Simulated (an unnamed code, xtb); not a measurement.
# Loss of CH4: C3H8O2 → C2H4O2 + CH4

Species: C3H8O2 (dimethoxymethane) `COCOC`, singlet; C2H4O2 (methyl formate) `COC=O`, singlet; CH4 (methane) `C`, singlet. 

Shapes, held fixed at every level: PBE0-D4/def2-TZVP. Flexible molecules stand in one conformer, not always the lowest. Programs: unnamed code, xtb 6.7.1. The zero-point and thermal change to 298 K, harmonic and unscaled (PBE0-D4/def2-TZVP), is -12.7 kJ/mol.

**What was measured.** Tabulated heats of formation (Active Thermochemical Tables, CRC Handbook of Chemistry and Physics): C3H8O2 -348.5 (CRC); C2H4O2 -357.8 (ATcT); CH4 -74.5 (ATcT) kJ/mol, which give ΔH(298 K) = -83.8 kJ/mol.

| level | kind | ΔH (kJ/mol) | computed − measured | core time (all species) |
| --- | --- | --- | --- | --- |
| GFN1-xTB | semi-empirical | -12.4 | +71.4 | – |
| r2SCAN-D4/def2-TZVPP | meta-GGA | -87.3 | -3.5 | 25 s |
| PBE0/def2-SVP | global hybrid | -72.8 | +11.1 | 23 s |
| BHLYP-D4/def2-TZVPP | global hybrid | -75.8 | +8.0 | 15 s |
| r2SCAN0-D4/def2-TZVPP | global hybrid | -75.8 | +8.0 | 24 s |
| MP2/def2-SVP | perturbation theory | -93.8 | -10.0 | – |
| CCSD(T)/def2-SVP | coupled cluster or CI | -88.5 | -4.6 | 36 s |
| CCSD/def2-TZVPP | coupled cluster or CI | -79.7 | +4.2 | – |
| CCSD(T)/CBS estimate | coupled cluster or CI | -79.2 | +4.7 | 20 min |

Nearest: r2SCAN-D4/def2-TZVPP (-3.5); farthest: GFN1-xTB (+71.4). 7 of 9 levels lie within 10 kJ/mol. The CBS estimate extrapolates MP2 from def2-TZVPP and def2-QZVPP and adds CCSD(T) − MP2 in the triple-zeta set, cores frozen. Core time is wall time times threads, on shared x86 and Arm servers, and rough.

Cost: PBE0-D4/def2-TZVP vibrational analysis in the unnamed code (3 runs, 5 to 13 atoms), 1.7 s to 2.2 min each on 2 to 4 threads. The times give a sense of scale. Some hosts were shared, and the unnamed code was a development build.
